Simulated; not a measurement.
# AlF₂ (quartet): PBE, BLYP, r2SCAN, B97M-V, PBE0, B3LYP over vertical spin and charge gaps, def2-QZVPP

Aim: run AlF₂ (quartet) with these functionals over vertical spin and charge gaps, and hold them against the top wave-function level at the same points.

Method: def2-QZVPP, all electrons in the functionals; program: unnamed code, Gaussian basis.

To be run: PBE, BLYP, r2SCAN, B97M-V, PBE0, B3LYP, at charge 0, quartet; charge 0, doublet; charge 0, sextet; charge 1, triplet; charge 1, quintet.

## (1) The geometry

The geometry is a PBE0/def2-TZVP stationary point (not a proven minimum).

3 atoms, charge 0, spin multiplicity 4.

Atoms are counted from 1 here; the program's logs count them from 0.

Bond lengths: Al1–F2 1.811 Å, Al1–F3 1.811 Å. Angles: F2–Al1–F3 65.9°.

No dispersion term is added; B97M-V holds VV10 nonlocal correlation. B3LYP takes the VWN-RPA correlation.

The geometry shown and the zero of energy belong to the point charge 0, quartet. The yardstick, UCCSD(T), and other wave-function levels (R restricted, U unrestricted, valence and pair active spaces) come from earlier runs.

## (2) PBE, charge 0, quartet

in.yaml

```yaml
crystal:
  periodic: [false, false, false]
  atoms:
    - {symbol: Al, position_ang: [0.000000, -0.888930, -0.000475]}
    - {symbol: F, position_ang: [0.000000, 0.631755, -0.984846]}
    - {symbol: F, position_ang: [0.000000, 0.630704, 0.985520]}
basis:
  gaussian: {orbitals: "def2-QZVPP.json"}
magnetization: {spin_polarized: true, initial_magnetization: 3}
hamiltonian: {xc: {name: PBE}}
output: {orbitals: {seedname: orbitals}}
```

The run is started by

```
> dft run in.yaml --threads 1 --pin off --events-out ev --progress --plain --max-ram 2393MiB
```

Output (excerpt; [...] marks lines left out):

```text
Functional definition: PBE
  name "PBE"
  cite "Perdew, Burke & Ernzerhof, Phys. Rev. Lett. 77, 3865 (1996) doi:10.1103/PhysRevLett.77.3865"
  parent pbe
[...]
720 factors; their error is unknown
[...]
mean field -12021.30871229 eV, -441.7749468411 hartree, gradient 8.5e-5 eV, S^2 3.752618; 3 other end points of the search recorded, 0 dependent functions left out
reference -12021.30876318 eV, -441.7749487111 hartree; 17, 14 occupied and 167, 170 virtual orbitals, 720 factors
Total energy: -12021.30876318 eV, -441.7749487111 hartree
```

It took 6.5 s on 1 thread of Intel Xeon Platinum 8375C at 2.90GHz, shared host; peak memory 0.35 GiB.

From the report: ⟨S²⟩ of the determinant 3.753 (pure quartet: 3.75).

## (3) PBE, charge 0, doublet

in.yaml: that of step 2 with these lines changed.

```diff
@@ -8,3 +8,3 @@
   gaussian: {orbitals: "def2-QZVPP.json"}
-magnetization: {spin_polarized: true, initial_magnetization: 3}
+magnetization: {spin_polarized: true, initial_magnetization: 1}
 hamiltonian: {xc: {name: PBE}}
```

The command is unchanged.

Output (excerpt; [...] marks lines left out):

```text
Functional definition: PBE
  name "PBE"
  cite "Perdew, Burke & Ernzerhof, Phys. Rev. Lett. 77, 3865 (1996) doi:10.1103/PhysRevLett.77.3865"
  parent pbe
[...]
720 factors; their error is unknown
[...]
mean field -12025.39513276 eV, -441.9251200232 hartree, gradient 7.3e-6 eV, S^2 0.751648; 7 other end points of the search recorded, 0 dependent functions left out
reference -12025.39517716 eV, -441.9251216550 hartree; 16, 15 occupied and 168, 169 virtual orbitals, 720 factors
Total energy: -12025.39517716 eV, -441.9251216550 hartree
```

It took 12 s on 1 thread of Intel Xeon Platinum 8375C at 2.90GHz, shared host; peak memory 0.33 GiB.

From the report: ⟨S²⟩ of the determinant 0.752 (pure doublet: 0.75).

From charge 0, quartet: -394.3 kJ/mol.

## (4) PBE, charge 0, sextet

in.yaml: that of step 3 with these lines changed.

```diff
@@ -8,3 +8,3 @@
   gaussian: {orbitals: "def2-QZVPP.json"}
-magnetization: {spin_polarized: true, initial_magnetization: 1}
+magnetization: {spin_polarized: true, initial_magnetization: 5}
 hamiltonian: {xc: {name: PBE}}
```

The command is unchanged.

Output (excerpt; [...] marks lines left out):

```text
Functional definition: PBE
  name "PBE"
  cite "Perdew, Burke & Ernzerhof, Phys. Rev. Lett. 77, 3865 (1996) doi:10.1103/PhysRevLett.77.3865"
  parent pbe
[...]
720 factors; their error is unknown
[...]
mean field -12011.63051902 eV, -441.4192797985 hartree, gradient 3.2e-5 eV, S^2 8.754333; 14 other end points of the search recorded, 0 dependent functions left out
reference -12011.63056521 eV, -441.4192814959 hartree; 18, 13 occupied and 166, 171 virtual orbitals, 720 factors
Total energy: -12011.63056521 eV, -441.4192814959 hartree
```

Run time: 19 s. Hardware: 1 thread of Intel Xeon Platinum 8375C at 2.90GHz, shared host; peak memory 0.41 GiB.

From the report: ⟨S²⟩ of the determinant 8.754 (pure sextet: 8.75).

From charge 0, quartet: +933.8 kJ/mol.

## (5) PBE, charge 1, triplet

in.yaml: that of step 4 with these lines changed.

```diff
@@ -8,3 +8,4 @@
   gaussian: {orbitals: "def2-QZVPP.json"}
-magnetization: {spin_polarized: true, initial_magnetization: 5}
+total_charge: 1
+magnetization: {spin_polarized: true, initial_magnetization: 2}
 hamiltonian: {xc: {name: PBE}}
```

Same command.

Output (excerpt; [...] marks lines left out):

```text
Functional definition: PBE
  name "PBE"
  cite "Perdew, Burke & Ernzerhof, Phys. Rev. Lett. 77, 3865 (1996) doi:10.1103/PhysRevLett.77.3865"
  parent pbe
[...]
720 factors; their error is unknown
[...]
mean field -12015.04047009 eV, -441.5445931888 hartree, gradient 3.5e-5 eV, S^2 2.002755; 0 other end points of the search recorded, 0 dependent functions left out
reference -12015.04050577 eV, -441.5445945000 hartree; 16, 14 occupied and 168, 170 virtual orbitals, 720 factors
Total energy: -12015.04050577 eV, -441.5445945000 hartree
```

Run time: 3.2 s. Hardware: 1 thread of Intel Xeon Platinum 8375C at 2.90GHz, shared host.

From the report: ⟨S²⟩ of the determinant 2.003 (pure triplet: 2.00).

From charge 0, quartet: +604.8 kJ/mol.

## (6) PBE, charge 1, quintet

in.yaml: that of step 5 with these lines changed.

```diff
@@ -9,3 +9,3 @@
 total_charge: 1
-magnetization: {spin_polarized: true, initial_magnetization: 2}
+magnetization: {spin_polarized: true, initial_magnetization: 4}
 hamiltonian: {xc: {name: PBE}}
```

Same command.

Output (excerpt; [...] marks lines left out):

```text
Functional definition: PBE
  name "PBE"
  cite "Perdew, Burke & Ernzerhof, Phys. Rev. Lett. 77, 3865 (1996) doi:10.1103/PhysRevLett.77.3865"
  parent pbe
[...]
720 factors; their error is unknown
[...]
mean field -12006.41488514 eV, -441.2276087888 hartree, gradient 4.4e-5 eV, S^2 6.004326; 13 other end points of the search recorded, 0 dependent functions left out
reference -12006.41493660 eV, -441.2276106798 hartree; 17, 13 occupied and 167, 171 virtual orbitals, 720 factors
Total energy: -12006.41493660 eV, -441.2276106798 hartree
```

It took 22 s on 1 thread of Intel Xeon Platinum 8375C at 2.90GHz, shared host; peak memory 0.4 GiB.

From the report: ⟨S²⟩ of the determinant 6.004 (pure quintet: 6.00).

From charge 0, quartet: +1437.0 kJ/mol.

## (7) BLYP, charge 0, quartet

in.yaml: that of step 6 with these lines changed.

```diff
@@ -8,5 +8,3 @@
   gaussian: {orbitals: "def2-QZVPP.json"}
-total_charge: 1
-magnetization: {spin_polarized: true, initial_magnetization: 4}
-hamiltonian: {xc: {name: PBE}}
-output: {orbitals: {seedname: orbitals}}
+magnetization: {spin_polarized: true, initial_magnetization: 3}
+hamiltonian: {xc: {name: BLYP}}
```

Same command.

Output (excerpt; [...] marks lines left out):

```text
Functional definition: BLYP
  name "BLYP"
  cite "Becke, Phys. Rev. A 38, 3098 (1988) doi:10.1103/PhysRevA.38.3098"
  cite "Lee, Yang & Parr, Phys. Rev. B 37, 785 (1988) doi:10.1103/PhysRevB.37.785"
[...]
720 factors; their error is unknown
[...]
mean field -12029.97703777 eV, -442.0935019266 hartree, gradient 2.1e-5 eV, S^2 3.753012; 3 other end points of the search recorded, 0 dependent functions left out
reference -12029.97732194 eV, -442.0935123699 hartree; 17, 14 occupied and 167, 170 virtual orbitals, 720 factors
Total energy: -12029.97732194 eV, -442.0935123699 hartree
```

Run time: 7 s. Hardware: 1 thread of Intel Xeon Platinum 8375C at 2.90GHz, shared host; peak memory 0.35 GiB.

From the report: ⟨S²⟩ of the determinant 3.753 (pure quartet: 3.75).

## (8) BLYP, charge 0, doublet

in.yaml: that of step 7 with these lines changed.

```diff
@@ -8,3 +8,3 @@
   gaussian: {orbitals: "def2-QZVPP.json"}
-magnetization: {spin_polarized: true, initial_magnetization: 3}
+magnetization: {spin_polarized: true, initial_magnetization: 1}
 hamiltonian: {xc: {name: BLYP}}
```

Launched as before.

Output (excerpt; [...] marks lines left out):

```text
Functional definition: BLYP
  name "BLYP"
  cite "Becke, Phys. Rev. A 38, 3098 (1988) doi:10.1103/PhysRevA.38.3098"
  cite "Lee, Yang & Parr, Phys. Rev. B 37, 785 (1988) doi:10.1103/PhysRevB.37.785"
[...]
720 factors; their error is unknown
[...]
mean field -12034.21337506 eV, -442.2491844508 hartree, gradient 6.3e-6 eV, S^2 0.751266; 7 other end points of the search recorded, 0 dependent functions left out
reference -12034.21365837 eV, -442.2491948622 hartree; 16, 15 occupied and 168, 169 virtual orbitals, 720 factors
Total energy: -12034.21365837 eV, -442.2491948622 hartree
```

It took 15 s on 1 thread of Intel Xeon Platinum 8375C at 2.90GHz, shared host; peak memory 0.37 GiB.

From the report: ⟨S²⟩ of the determinant 0.751 (pure doublet: 0.75).

From charge 0, quartet: -408.7 kJ/mol.

## (9) BLYP, charge 0, sextet

in.yaml: that of step 8 with these lines changed.

```diff
@@ -8,3 +8,3 @@
   gaussian: {orbitals: "def2-QZVPP.json"}
-magnetization: {spin_polarized: true, initial_magnetization: 1}
+magnetization: {spin_polarized: true, initial_magnetization: 5}
 hamiltonian: {xc: {name: BLYP}}
```

The command is unchanged.

Output (excerpt; [...] marks lines left out):

```text
Functional definition: BLYP
  name "BLYP"
  cite "Becke, Phys. Rev. A 38, 3098 (1988) doi:10.1103/PhysRevA.38.3098"
  cite "Lee, Yang & Parr, Phys. Rev. B 37, 785 (1988) doi:10.1103/PhysRevB.37.785"
[...]
720 factors; their error is unknown
[...]
mean field -12020.09337209 eV, -441.7302839123 hartree, gradient 5.7e-5 eV, S^2 8.755196; 14 other end points of the search recorded, 0 dependent functions left out
reference -12020.09364942 eV, -441.7302941040 hartree; 18, 13 occupied and 166, 171 virtual orbitals, 720 factors
Total energy: -12020.09364942 eV, -441.7302941040 hartree
```

Wall time 20 s (1 thread of Intel Xeon Platinum 8375C at 2.90GHz, shared host); peak memory 0.41 GiB.

From the report: ⟨S²⟩ of the determinant 8.755 (pure sextet: 8.75).

From charge 0, quartet: +953.6 kJ/mol.

## (10) BLYP, charge 1, triplet

in.yaml: that of step 9 with these lines changed.

```diff
@@ -8,3 +8,4 @@
   gaussian: {orbitals: "def2-QZVPP.json"}
-magnetization: {spin_polarized: true, initial_magnetization: 5}
+total_charge: 1
+magnetization: {spin_polarized: true, initial_magnetization: 2}
 hamiltonian: {xc: {name: BLYP}}
```

Same command.

Output (excerpt; [...] marks lines left out):

```text
Functional definition: BLYP
  name "BLYP"
  cite "Becke, Phys. Rev. A 38, 3098 (1988) doi:10.1103/PhysRevA.38.3098"
  cite "Lee, Yang & Parr, Phys. Rev. B 37, 785 (1988) doi:10.1103/PhysRevB.37.785"
[...]
720 factors; their error is unknown
[...]
mean field -12023.93283283 eV, -441.8713814920 hartree, gradient 2.4e-5 eV, S^2 2.003018; 0 other end points of the search recorded, 0 dependent functions left out
reference -12023.93308308 eV, -441.8713906887 hartree; 16, 14 occupied and 168, 170 virtual orbitals, 720 factors
Total energy: -12023.93308308 eV, -441.8713906887 hartree
```

It took 3.5 s on 1 thread of Intel Xeon Platinum 8375C at 2.90GHz, shared host.

From the report: ⟨S²⟩ of the determinant 2.003 (pure triplet: 2.00).

From charge 0, quartet: +583.2 kJ/mol.

## (11) BLYP, charge 1, quintet

in.yaml: that of step 10 with these lines changed.

```diff
@@ -9,3 +9,3 @@
 total_charge: 1
-magnetization: {spin_polarized: true, initial_magnetization: 2}
+magnetization: {spin_polarized: true, initial_magnetization: 4}
 hamiltonian: {xc: {name: BLYP}}
```

Launched as before.

Output (excerpt; [...] marks lines left out):

```text
Functional definition: BLYP
  name "BLYP"
  cite "Becke, Phys. Rev. A 38, 3098 (1988) doi:10.1103/PhysRevA.38.3098"
  cite "Lee, Yang & Parr, Phys. Rev. B 37, 785 (1988) doi:10.1103/PhysRevB.37.785"
[...]
720 factors; their error is unknown
[...]
mean field -12015.15143036 eV, -441.5486709037 hartree, gradient 2.8e-5 eV, S^2 6.005081; 12 other end points of the search recorded, 0 dependent functions left out
reference -12015.15171745 eV, -441.5486814538 hartree; 17, 13 occupied and 167, 171 virtual orbitals, 720 factors
Total energy: -12015.15171745 eV, -441.5486814538 hartree
```

It took 22 s on 1 thread of Intel Xeon Platinum 8375C at 2.90GHz, shared host; peak memory 0.41 GiB.

From the report: ⟨S²⟩ of the determinant 6.005 (pure quintet: 6.00).

From charge 0, quartet: +1430.5 kJ/mol.

## (12) r2SCAN, charge 0, quartet

in.yaml: that of step 11 with these lines changed.

```diff
@@ -8,4 +8,3 @@
   gaussian: {orbitals: "def2-QZVPP.json"}
-total_charge: 1
-magnetization: {spin_polarized: true, initial_magnetization: 4}
-hamiltonian: {xc: {name: BLYP}}
+magnetization: {spin_polarized: true, initial_magnetization: 3}
+hamiltonian: {xc: {name: r2SCAN}}
```

Same command.

Output (excerpt; [...] marks lines left out):

```text
Functional definition: r2SCAN
  name "r2SCAN"
  cite "Furness, Kaplan, Ning, Perdew & Sun, J. Phys. Chem. Lett. 11, 8208 (2020) doi:10.1021/acs.jpclett.0c02405"
  cite "Furness, Kaplan, Ning, Perdew & Sun, J. Phys. Chem. Lett. 11, 9248 (2020) doi:10.1021/acs.jpclett.0c03077"
  parent r2scan
[...]
720 factors; their error is unknown
[...]
mean field -12027.16872071 eV, -441.9902981785 hartree, gradient 4.8e-5 eV, S^2 3.755952; 5 other end points of the search recorded, 0 dependent functions left out
reference -12027.16874383 eV, -441.9902990281 hartree; 17, 14 occupied and 167, 170 virtual orbitals, 720 factors
Total energy: -12027.16874383 eV, -441.9902990281 hartree
```

Wall time 13 s (1 thread of Intel Xeon Platinum 8375C at 2.90GHz, shared host); peak memory 0.37 GiB.

From the report: ⟨S²⟩ of the determinant 3.756 (pure quartet: 3.75).

## (13) r2SCAN, charge 0, doublet

in.yaml: that of step 12 with these lines changed.

```diff
@@ -8,3 +8,3 @@
   gaussian: {orbitals: "def2-QZVPP.json"}
-magnetization: {spin_polarized: true, initial_magnetization: 3}
+magnetization: {spin_polarized: true, initial_magnetization: 1}
 hamiltonian: {xc: {name: r2SCAN}}
```

The command is unchanged.

Output (excerpt; [...] marks lines left out):

```text
Functional definition: r2SCAN
  name "r2SCAN"
  cite "Furness, Kaplan, Ning, Perdew & Sun, J. Phys. Chem. Lett. 11, 8208 (2020) doi:10.1021/acs.jpclett.0c02405"
  cite "Furness, Kaplan, Ning, Perdew & Sun, J. Phys. Chem. Lett. 11, 9248 (2020) doi:10.1021/acs.jpclett.0c03077"
  parent r2scan
[...]
720 factors; their error is unknown
[...]
mean field -12031.14096155 eV, -442.1362753366 hartree, gradient 2.6e-5 eV, S^2 0.752726; 5 other end points of the search recorded, 0 dependent functions left out
reference -12031.14098011 eV, -442.1362760187 hartree; 16, 15 occupied and 168, 169 virtual orbitals, 720 factors
Total energy: -12031.14098011 eV, -442.1362760187 hartree
```

Wall time 13 s (1 thread of Intel Xeon Platinum 8375C at 2.90GHz, shared host); peak memory 0.37 GiB.

From the report: ⟨S²⟩ of the determinant 0.753 (pure doublet: 0.75).

From charge 0, quartet: -383.3 kJ/mol.

## (14) r2SCAN, charge 0, sextet

in.yaml: that of step 13 with these lines changed.

```diff
@@ -8,3 +8,3 @@
   gaussian: {orbitals: "def2-QZVPP.json"}
-magnetization: {spin_polarized: true, initial_magnetization: 1}
+magnetization: {spin_polarized: true, initial_magnetization: 5}
 hamiltonian: {xc: {name: r2SCAN}}
```

Launched as before.

Output (excerpt; [...] marks lines left out):

```text
Functional definition: r2SCAN
  name "r2SCAN"
  cite "Furness, Kaplan, Ning, Perdew & Sun, J. Phys. Chem. Lett. 11, 8208 (2020) doi:10.1021/acs.jpclett.0c02405"
  cite "Furness, Kaplan, Ning, Perdew & Sun, J. Phys. Chem. Lett. 11, 9248 (2020) doi:10.1021/acs.jpclett.0c03077"
  parent r2scan
[...]
720 factors; their error is unknown
[...]
mean field -12017.39774529 eV, -441.6312214546 hartree, gradient 2.5e-6 eV, S^2 8.757873; 15 other end points of the search recorded, 0 dependent functions left out
reference -12017.39776744 eV, -441.6312222687 hartree; 18, 13 occupied and 166, 171 virtual orbitals, 720 factors
Total energy: -12017.39776744 eV, -441.6312222687 hartree
```

It took 75 s on 1 thread of Intel Xeon Platinum 8375C at 2.90GHz, shared host; peak memory 0.47 GiB.

From the report: ⟨S²⟩ of the determinant 8.758 (pure sextet: 8.75).

From charge 0, quartet: +942.8 kJ/mol.

## (15) r2SCAN, charge 1, triplet

in.yaml: that of step 14 with these lines changed.

```diff
@@ -8,3 +8,4 @@
   gaussian: {orbitals: "def2-QZVPP.json"}
-magnetization: {spin_polarized: true, initial_magnetization: 5}
+total_charge: 1
+magnetization: {spin_polarized: true, initial_magnetization: 2}
 hamiltonian: {xc: {name: r2SCAN}}
```

Same command.

Output (excerpt; [...] marks lines left out):

```text
Functional definition: r2SCAN
  name "r2SCAN"
  cite "Furness, Kaplan, Ning, Perdew & Sun, J. Phys. Chem. Lett. 11, 8208 (2020) doi:10.1021/acs.jpclett.0c02405"
  cite "Furness, Kaplan, Ning, Perdew & Sun, J. Phys. Chem. Lett. 11, 9248 (2020) doi:10.1021/acs.jpclett.0c03077"
  parent r2scan
[...]
720 factors; their error is unknown
[...]
mean field -12020.79409598 eV, -441.7560350402 hartree, gradient 3.6e-5 eV, S^2 2.006137; 0 other end points of the search recorded, 0 dependent functions left out
reference -12020.79410726 eV, -441.7560354548 hartree; 16, 14 occupied and 168, 170 virtual orbitals, 720 factors
Total energy: -12020.79410726 eV, -441.7560354548 hartree
```

Wall time 5.5 s (1 thread of Intel Xeon Platinum 8375C at 2.90GHz, shared host); peak memory 0.26 GiB.

From the report: ⟨S²⟩ of the determinant 2.006 (pure triplet: 2.00).

From charge 0, quartet: +615.1 kJ/mol.

## (16) r2SCAN, charge 1, quintet

in.yaml: that of step 15 with these lines changed.

```diff
@@ -9,3 +9,3 @@
 total_charge: 1
-magnetization: {spin_polarized: true, initial_magnetization: 2}
+magnetization: {spin_polarized: true, initial_magnetization: 4}
 hamiltonian: {xc: {name: r2SCAN}}
```

Launched as before.

Output (excerpt; [...] marks lines left out):

```text
Functional definition: r2SCAN
  name "r2SCAN"
  cite "Furness, Kaplan, Ning, Perdew & Sun, J. Phys. Chem. Lett. 11, 8208 (2020) doi:10.1021/acs.jpclett.0c02405"
  cite "Furness, Kaplan, Ning, Perdew & Sun, J. Phys. Chem. Lett. 11, 9248 (2020) doi:10.1021/acs.jpclett.0c03077"
  parent r2scan
[...]
720 factors; their error is unknown
[...]
mean field -12012.14480850 eV, -441.4381795881 hartree, gradient 6.2e-6 eV, S^2 6.007790; 13 other end points of the search recorded, 0 dependent functions left out
reference -12012.14482703 eV, -441.4381802691 hartree; 17, 13 occupied and 167, 171 virtual orbitals, 720 factors
Total energy: -12012.14482703 eV, -441.4381802691 hartree
```

It took 58 s on 1 thread of Intel Xeon Platinum 8375C at 2.90GHz, shared host; peak memory 0.47 GiB.

From the report: ⟨S²⟩ of the determinant 6.008 (pure quintet: 6.00).

From charge 0, quartet: +1449.6 kJ/mol.

## (17) B97M-V, charge 0, quartet

in.yaml: that of step 16 with these lines changed.

```diff
@@ -8,4 +8,3 @@
   gaussian: {orbitals: "def2-QZVPP.json"}
-total_charge: 1
-magnetization: {spin_polarized: true, initial_magnetization: 4}
-hamiltonian: {xc: {name: r2SCAN}}
+magnetization: {spin_polarized: true, initial_magnetization: 3}
+hamiltonian: {xc: {name: B97M-V}}
```

The command is unchanged.

Output (excerpt; [...] marks lines left out):

```text
Functional definition: B97M-V
  name "B97M-V"
  cite "Mardirossian & Head-Gordon, J. Chem. Phys. 142, 074111 (2015) doi:10.1063/1.4907719"
  cite "Becke, J. Chem. Phys. 107, 8554 (1997) doi:10.1063/1.475007"
  cite "Vydrov & Van Voorhis, J. Chem. Phys. 133, 244103 (2010) doi:10.1063/1.3521275"
  # Of w^i u^j: cxij and so on, Table III.
[...]
  gx(w, u) = cx00 + cx01*u + cx02*u^2 + (cx10 + cx11*u)*w
[...]
  gos(w, u) = cos00 + cos01*u + cos03*u^3 + cos10*w + cos32*w^3*u^2
[...]
      + integral(e_c_pw_mod_opposite_spin*gos(b97_w_opposite, b97_u_opposite)) + vv10(b, c)
720 factors; their error is unknown
[...]
mean field -12025.92094648 eV, -441.9444433212 hartree, gradient 2.3e-5 eV, S^2 3.755129; 4 other end points of the search recorded, 0 dependent functions left out
reference -12025.92101753 eV, -441.9444459321 hartree; 17, 14 occupied and 167, 170 virtual orbitals, 720 factors
Total energy: -12025.92101753 eV, -441.9444459321 hartree
```

It took 22 s on 1 thread of Intel Xeon Platinum 8375C at 2.90GHz, shared host; peak memory 0.44 GiB.

From the report: ⟨S²⟩ of the determinant 3.755 (pure quartet: 3.75).

## (18) B97M-V, charge 0, doublet

in.yaml: that of step 17 with these lines changed.

```diff
@@ -8,3 +8,3 @@
   gaussian: {orbitals: "def2-QZVPP.json"}
-magnetization: {spin_polarized: true, initial_magnetization: 3}
+magnetization: {spin_polarized: true, initial_magnetization: 1}
 hamiltonian: {xc: {name: B97M-V}}
```

The command is unchanged.

Output (excerpt; [...] marks lines left out):

```text
Functional definition: B97M-V
  name "B97M-V"
  cite "Mardirossian & Head-Gordon, J. Chem. Phys. 142, 074111 (2015) doi:10.1063/1.4907719"
  cite "Becke, J. Chem. Phys. 107, 8554 (1997) doi:10.1063/1.475007"
  cite "Vydrov & Van Voorhis, J. Chem. Phys. 133, 244103 (2010) doi:10.1063/1.3521275"
  # Of w^i u^j: cxij and so on, Table III.
[...]
  gx(w, u) = cx00 + cx01*u + cx02*u^2 + (cx10 + cx11*u)*w
[...]
  gos(w, u) = cos00 + cos01*u + cos03*u^3 + cos10*w + cos32*w^3*u^2
[...]
      + integral(e_c_pw_mod_opposite_spin*gos(b97_w_opposite, b97_u_opposite)) + vv10(b, c)
720 factors; their error is unknown
[...]
mean field -12030.25840090 eV, -442.1038418310 hartree, gradient 3.0e-6 eV, S^2 0.751365; 7 other end points of the search recorded, 0 dependent functions left out
reference -12030.25846307 eV, -442.1038441156 hartree; 16, 15 occupied and 168, 169 virtual orbitals, 720 factors
Total energy: -12030.25846307 eV, -442.1038441156 hartree
```

Run time: 40 s. Hardware: 1 thread of Intel Xeon Platinum 8375C at 2.90GHz, shared host; peak memory 0.48 GiB.

From the report: ⟨S²⟩ of the determinant 0.751 (pure doublet: 0.75).

From charge 0, quartet: -418.5 kJ/mol.

(Continued in part 2 of 2.)
